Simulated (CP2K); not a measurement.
# revPBE-D3(BJ)/TZV2P-MOLOPT-PBE-GTH (core potential) run of CHFO (SMILES O=CF), part 2 of 2

CP2K 2026.2. Earlier steps stand in the parts before.

## Step 3: The doublet cation

File mol.inp:

```
&GLOBAL
  PROJECT_NAME mol
  RUN_TYPE ENERGY
  PRINT_LEVEL MEDIUM
&END GLOBAL

&FORCE_EVAL
  METHOD QS
  &DFT
    BASIS_SET_FILE_NAME BASIS_MOLOPT_UZH
    POTENTIAL_FILE_NAME POTENTIAL_UZH
    CHARGE 1
    MULTIPLICITY 2
    UNRESTRICTED_KOHN_SHAM T
    &QS
      METHOD GPW
      EPS_DEFAULT 1.0E-10
    &END QS
    &MGRID
      CUTOFF 400
      REL_CUTOFF 50
      NGRIDS 4
    &END MGRID
    &POISSON
      PERIODIC NONE
      POISSON_SOLVER MULTIPOLE
    &END POISSON
    &SCF
      SCF_GUESS ATOMIC
      EPS_SCF 1.0E-06
      MAX_SCF 50
      &OT ON
        MINIMIZER CG
        PRECONDITIONER FULL_ALL
      &END OT
      &OUTER_SCF
        EPS_SCF 1.0E-06
        MAX_SCF 8
      &END OUTER_SCF
    &END SCF
    &XC
      &XC_FUNCTIONAL
        &PBE
          PARAMETRIZATION REVPBE
        &END PBE
      &END XC_FUNCTIONAL
      &VDW_POTENTIAL
        POTENTIAL_TYPE PAIR_POTENTIAL
        &PAIR_POTENTIAL
          TYPE DFTD3(BJ)
          PARAMETER_FILE_NAME dftd3.dat
          REFERENCE_FUNCTIONAL revPBE
          R_CUTOFF 15
        &END PAIR_POTENTIAL
      &END VDW_POTENTIAL
    &END XC
    &PRINT
      &MOMENTS
        PERIODIC F
        REFERENCE COM
        MAX_MOMENT 1
      &END MOMENTS
      &MO_CUBES
        NLUMO 5
        NHOMO -1
        WRITE_CUBE F
      &END MO_CUBES
      &HIRSHFELD OFF
      &END HIRSHFELD
    &END PRINT
  &END DFT
  &SUBSYS
    &CELL
      ABC [angstrom] 8.5 8.9 8.5
      PERIODIC NONE
    &END CELL
    &COORD
      O     -0.889340     0.201180     0.827740
      C     -0.046400     0.067520     0.021620
      F      0.585200    -1.091810    -0.181820
      H      0.350540     0.823120    -0.667550
    &END COORD
    &TOPOLOGY
      &CENTER_COORDINATES
      &END CENTER_COORDINATES
    &END TOPOLOGY
    &KIND O
      BASIS_SET TZV2P-MOLOPT-PBE-GTH-q6
      POTENTIAL GTH-PBE-q6
    &END KIND
    &KIND C
      BASIS_SET TZV2P-MOLOPT-PBE-GTH-q4
      POTENTIAL GTH-PBE-q4
    &END KIND
    &KIND F
      BASIS_SET TZV2P-MOLOPT-PBE-GTH-q7
      POTENTIAL GTH-PBE-q7
    &END KIND
    &KIND H
      BASIS_SET TZV2P-MOLOPT-PBE-GTH-q1
      POTENTIAL GTH-PBE-q1
    &END KIND
  &END SUBSYS
&END FORCE_EVAL
```

Launch:

```bash
$ OMP_NUM_THREADS=1 cp2k.psmp mol.inp > mol.out
```

Standard output:

```text
CP2K| version string:                                       CP2K version 2026.2
 CP2K| Input file name                                                   mol.inp

 GLOBAL| Basis set file name                                    BASIS_MOLOPT_UZH
 GLOBAL| Potential file name                                       POTENTIAL_UZH
 GLOBAL| Coordinate file name                                      __STD_INPUT__
 GLOBAL| Method name                                                        CP2K
 GLOBAL| Project name                                                        mol
 GLOBAL| Run type                                                         ENERGY
 GLOBAL| FFT library                                                       FFTW3
 GLOBAL| Diagonalization library                                       ScaLAPACK
 GLOBAL| Global print level                                               MEDIUM
 GLOBAL| Total number of message passing processes                             1
 GLOBAL| Number of threads for this process                                    1
 GLOBAL| CPU model name                                                  UNKNOWN

 CELL| Volume [angstrom^3]:                                           643.025000
 CELL| Vector a [angstrom]:       8.500     0.000     0.000   |a| =     8.500000
 CELL| Vector b [angstrom]:       0.000     8.900     0.000   |b| =     8.900000
 CELL| Vector c [angstrom]:       0.000     0.000     8.500   |c| =     8.500000
 CELL| Angle (b,c), alpha [degree]:                                    90.000000
 CELL| Angle (a,c), beta  [degree]:                                    90.000000
 CELL| Angle (a,b), gamma [degree]:                                    90.000000
 CELL| Numerically orthorhombic:                                             YES
 CELL| Periodicity                                                          NONE

 GENERATE|  Preliminary Number of Bonds generated:                             0
 GENERATE|  Achieved consistency in connectivity generation.

 PW_GRID| Information for grid number                                          1
 PW_GRID| Cutoff [a.u.]                                                     40.2
 PW_GRID| spherical cutoff:                                                   NO
 PW_GRID|   Bounds   1              0      49                Points:          50
 PW_GRID|   Bounds   2              0      49                Points:          50
 PW_GRID|   Bounds   3              0      49                Points:          50
 PW_GRID| Volume element (a.u.^3)  0.3471E-01     Volume (a.u.^3)      4339.3478
 PW_GRID| Grid span                                                    HALFSPACE

 DFT| Spin unrestricted (spin-polarized) Kohn-Sham calculation               UKS
 DFT| Multiplicity                                                             2
 DFT| Number of spin states                                                    2
 DFT| Charge                                                                   1
 DFT| Self-interaction correction (SIC)                                       NO
 DFT| Cutoffs: density                                              1.000000E-10
 DFT|          gradient                                             1.000000E-10
 DFT|          tau                                                  1.000000E-10
 DFT|          cutoff_smoothing_range                               0.000000E+00
 DFT| XC density smoothing                                                  NONE
 DFT| XC derivatives                                                          PW

 FUNCTIONAL| PBE:

 vdW POTENTIAL|                                                   Pair Potential
 vdW POTENTIAL|          DFT-D3 (Version 3.1)
 vdW POTENTIAL|          Potential Form: S. Grimme et al, JCP 132: 154104 (2010)
 vdW POTENTIAL|          BJ Damping: S. Grimme et al, JCC 32: 1456 (2011)
 vdW POTENTIAL|          Cutoff Radius [Bohr]:                             28.35
 vdW POTENTIAL|          s6 Scaling Factor:                               1.0000
 vdW POTENTIAL|          a1 Damping Factor:                               0.5238
 vdW POTENTIAL|          s8 Scaling Factor:                               2.3550
 vdW POTENTIAL|          a2 Damping Factor:                               3.5016
 vdW POTENTIAL|          Cutoff for CN calculation:                   0.1000E-05

 QS| Method:                                                                 GPW
 QS| Density plane wave grid type                        NON-SPHERICAL FULLSPACE
 QS| Number of grid levels:                                                    4
 QS| Density cutoff [a.u.]:                                                200.0
 QS| Multi grid cutoff [a.u.]: 1) grid level                               200.0
 QS|                           2) grid level                                66.7
 QS|                           3) grid level                                22.2
 QS|                           4) grid level                                 7.4
 QS| Grid level progression factor:                                          3.0
 QS| Relative density cutoff [a.u.]:                                        25.0
 QS| Interaction thresholds: eps_pgf_orb:                                1.0E-05
 QS|                         eps_filter_matrix:                          0.0E+00
 QS|                         eps_core_charge:                            1.0E-12
 QS|                         eps_rho_gspace:                             1.0E-10
 QS|                         eps_rho_rspace:                             1.0E-10
 QS|                         eps_gvg_rspace:                             1.0E-05
 QS|                         eps_ppl:                                    1.0E-02
[... 194 lines left out ...]
                                        Band Energy ::           -3.002138986161
[... 3 lines left out ...]
                                        Core Energy ::          -26.135412074763
[... 2 lines left out ...]
                       Total Pseudopotential Energy ::          -37.934831757086
[... 23 lines left out ...]
                  Iteration          Convergence                     Energy [au]
[... 9 lines left out ...]
                                     Kinetic Energy ::            3.394620915655
[... 3 lines left out ...]
                                          XC Energy ::           -1.378447971455
[... 2 lines left out ...]
                       Local Pseudopotential Energy ::          -12.387857835263
[... 31 lines left out ...]
 Energy components [Hartree]           Total Energy ::          -23.937036768126
[... 2 lines left out ...]
                                   Potential Energy ::          -42.735359004990
[... 3 lines left out ...]
                                     Coulomb Energy ::           21.145448530316
[... 2 lines left out ...]
                    Nonlocal Pseudopotential Energy ::            1.703580796162
[... 28 lines left out ...]
                                        Band Energy ::           -0.198799540676
[... 3 lines left out ...]
                                        Core Energy ::           -0.479182004469
[... 2 lines left out ...]
                       Total Pseudopotential Energy ::           -0.960851778720
[... 46 lines left out ...]
  Step     Update method      Time    Convergence         Total energy    Change
[... 5 lines left out ...]
  Decoupling Energy:                                               0.0999153336
[... 5 lines left out ...]
  Decoupling Energy:                                               0.0992804983
[... 5 lines left out ...]
  Decoupling Energy:                                               0.0977802855
[... 5 lines left out ...]
  Decoupling Energy:                                               0.0982645936
[... 5 lines left out ...]
  Decoupling Energy:                                               0.0976508615
[... 5 lines left out ...]
  Decoupling Energy:                                               0.0980032797
[... 5 lines left out ...]
  Decoupling Energy:                                               0.0979504533
[... 5 lines left out ...]
  Decoupling Energy:                                               0.0979063073
[... 5 lines left out ...]
  Decoupling Energy:                                               0.0979196803
[... 5 lines left out ...]
  Decoupling Energy:                                               0.0979063171
[... 5 lines left out ...]
  Decoupling Energy:                                               0.0979455612
[... 5 lines left out ...]
  Decoupling Energy:                                               0.0979308215
[... 5 lines left out ...]
  Decoupling Energy:                                               0.0979506469
[... 5 lines left out ...]
  Decoupling Energy:                                               0.0979453521
[... 5 lines left out ...]
  Decoupling Energy:                                               0.0979452217
[... 5 lines left out ...]
  Decoupling Energy:                                               0.0979454671
[... 5 lines left out ...]
  Decoupling Energy:                                               0.0979444933
[... 5 lines left out ...]
  Decoupling Energy:                                               0.0979457524
[... 5 lines left out ...]
  Decoupling Energy:                                               0.0979443877
[... 5 lines left out ...]
  Decoupling Energy:                                               0.0979448623
[... 5 lines left out ...]
  Decoupling Energy:                                               0.0979442127
[... 5 lines left out ...]
  Decoupling Energy:                                               0.0979446870
[... 5 lines left out ...]
  Decoupling Energy:                                               0.0979444877
[... 5 lines left out ...]
  Decoupling Energy:                                               0.0979445762
[... 5 lines left out ...]
  Decoupling Energy:                                               0.0979446170
[... 5 lines left out ...]
  Decoupling Energy:                                               0.0979445694
[... 5 lines left out ...]
  Decoupling Energy:                                               0.0979446265
[... 1 line left out ...]
  Decoupling Energy:                                               0.0979446379
     - OT LS       0.18E+00    0.7                      -46.1456787632
  Decoupling Energy:                                               0.0979446410
    42 OT CG       0.18E+00    1.2     0.00000086       -46.1456787632 -2.77E-10

  *** SCF run converged in    42 steps ***

  Electronic density on regular grids:        -17.0000000645       -0.0000000645
  Core density on regular grids:               17.9999999994       -0.0000000006
  Total charge density on r-space grids:        0.9999999349
  Total charge density g-space grids:           0.9999999349

  Overlap energy of the core charge distribution:               0.00000143828587
  Self energy of the core charge distribution:               -120.63296659744886
  Core Hamiltonian energy:                                     34.09294921671201
  Hartree energy:                                              50.29338599696521
  Exchange-correlation energy:                                 -9.89563860623333
  Dispersion energy:                                           -0.00341021145226

  Total energy:                                               -46.14567876317138

  outer SCF iter =    1 RMS gradient =   0.86E-06 energy =        -46.1456787632
  outer SCF loop converged in   1 iterations or   83 steps

  Integrated spin density:                                          1.0000000047
  Integrated absolute spin density:                                 1.1279138813
  Ideal and single determinant S**2 :                    0.750000       0.754843

 !-----------------------------------------------------------------------------!
                     Mulliken Population Analysis

 #  Atom  Element  Kind  Atomic population (alpha,beta) Net charge  Spin moment
       1     O        1         3.407534     2.573243     0.019223     0.834291
       2     C        2         1.559566     1.638407     0.802028    -0.078841
       3     F        3         3.591673     3.476785    -0.068458     0.114888
       4     H        4         0.441228     0.311565     0.247208     0.129663
 # Total charge and spin        9.000000     8.000000     1.000000     1.000000

 !-----------------------------------------------------------------------------!

 ELECTRIC/MAGNETIC MOMENTS
  Reference Point [Bohr]              8.18824165      8.03805758      8.24897362
  Charges
    Electronic=    -17.00000000    Core=    18.00000000    Total=     1.00000000
  Dipoles are based on the traditional operator.
  Dipole moment [Debye]
    X=  0.5504722E-01 Y=  0.2519562E+01 Z= -0.1009406E+01  Total=      2.7147968

  Eigenvalues of the occupied subspace spin            1
 ---------------------------------------------
      -1.50508536     -1.42784410     -0.94065562     -0.87454532
      -0.82909091     -0.80059037     -0.71572580     -0.70372971
      -0.68371565
 Fermi Energy [eV] :  -18.604849

  Eigenvalues of the occupied subspace spin            2
 ---------------------------------------------
      -1.49247843     -1.39111369     -0.92476522     -0.84095626
      -0.80782798     -0.79278107     -0.69371088     -0.68029689
 Fermi Energy [eV] :  -18.511820

  Using OT eigensolver for additional unoccupied orbitals spin            1
  Lowest Eigenvalues of the unoccupied subspace spin            1
 -----------------------------------------------------
 WARNING : did not converge in ot_eigensolver
 number of iterations          299  exceeded maximum
 current gradient / target gradient   4.2598629219660171E-004  /    1.0000000000000001E-005
      -0.41764430     -0.23026064     -0.18525832     -0.14214213
      -0.08356230

  Using OT eigensolver for additional unoccupied orbitals spin            2
  Lowest Eigenvalues of the unoccupied subspace spin            2
 -----------------------------------------------------
 WARNING : did not converge in ot_eigensolver
 number of iterations          299  exceeded maximum
 current gradient / target gradient   6.5724999499588966E-004  /    1.0000000000000001E-005
      -0.61180811     -0.41449059     -0.21780651     -0.17127902
      -0.13372559

 HOMO - LUMO gap [eV] :    7.240170
 HOMO - LUMO gap [eV] :    1.863675

 ENERGY| Total FORCE_EVAL ( QS ) energy [hartree]            -46.145678763171375

 MEMORY| Estimated peak process memory [MiB]                                 739

 -------------------------------------------------------------------------------
 ----                             MULTIGRID INFO                            ----
 -------------------------------------------------------------------------------
 count for grid        1:          63517          cutoff [a.u.]          200.00
 count for grid        2:          27265          cutoff [a.u.]           66.67
 count for grid        3:          15324          cutoff [a.u.]           22.22
 count for grid        4:           3694          cutoff [a.u.]            7.41
 total gridlevel count  :         109800

 -------------------------------------------------------------------------------
 -                                                                             -
 -                                T I M I N G                                  -
 -                                                                             -
 -------------------------------------------------------------------------------
 SUBROUTINE                       CALLS  ASD         SELF TIME        TOTAL TIME
                                MAXIMUM       AVERAGE  MAXIMUM  AVERAGE  MAXIMUM
 CP2K                                 1  1.0    0.104    0.104   85.265   85.265
 qs_energies                          1  2.0    0.000    0.000   84.824   84.824
 scf_env_do_scf                       1  3.0    0.000    0.000   81.866   81.866
 scf_env_do_scf_inner_loop           83  4.0    0.007    0.007   80.709   80.709
 qs_ks_update_qs_env                 84  5.0    0.001    0.001   64.467   64.467
 rebuild_ks_matrix                   83  6.0    0.000    0.000   64.459   64.459
 qs_ks_build_kohn_sham_matrix        83  7.0    0.009    0.009   64.459   64.459
 qs_vxc_create                       83  8.0    0.001    0.001   54.519   54.519
 fft_wrap_pw1pw2                   2053 10.1    0.031    0.031   43.900   43.900
 fft_wrap_pw1pw2_200               1297 11.7    0.215    0.215   42.346   42.346
 xc_rho_set_and_dset_create          83 10.0    0.807    0.807   39.636   39.636
 xc_vxc_pw_create                    42  9.0    0.509    0.509   35.058   35.058
 fft3d_s                           2054 12.1   27.424   27.424   27.438   27.438
 xc_pw_derive                       750 11.0    0.006    0.006   26.291   26.291
 xc_functional_eval                  83 11.0    0.001    0.001   23.563   23.563
 -------------------------------------------------------------------------------

 -------------------------------------------------------------------------------
```

It took 86 s on 1 thread of Arm Neoverse V1, shared host; peak memory 0.72 GiB.

## Step 4: Summary of results

The summary covers parts 1 to 2.

At revPBE-D3(BJ)/TZV2P-MOLOPT-PBE-GTH (core potential):

| quantity | value |
| --- | --- |
| singlet CHFO: total energy | -46.59627 Eh |
| singlet CHFO: dipole moment | 1.96 D |
| singlet CHFO: HOMO energy | -7.75 eV |
| singlet CHFO: LUMO energy | -2.08 eV |
| singlet CHFO: HOMO–LUMO gap | 5.67 eV |
| singlet CHFO: dispersion energy | -8.95 kJ/mol |
| doublet cation: total energy | -46.14568 Eh |
| doublet cation: HOMO energy (highest over α and β) | -18.51 eV |
| doublet cation: LUMO energy (lowest over α and β) | -16.65 eV |
| doublet cation: dispersion energy | -8.95 kJ/mol |
| doublet cation: ⟨S²⟩ | 0.755 |
| vertical ionisation energy (to the doublet cation) | 12.261 eV |

Removing an electron at fixed nuclei costs 12.26 eV (1183 kJ/mol). −ε(HOMO) before ionisation, 7.75 eV, is 4.52 eV below this ionisation energy. At revPBE-D3(BJ)/TZV2P-MOLOPT-PBE-GTH: Experiment gives 2.02 D for the dipole moment (NIST CCCBDB), so the computed value is 0.06 D (3 %) too low.
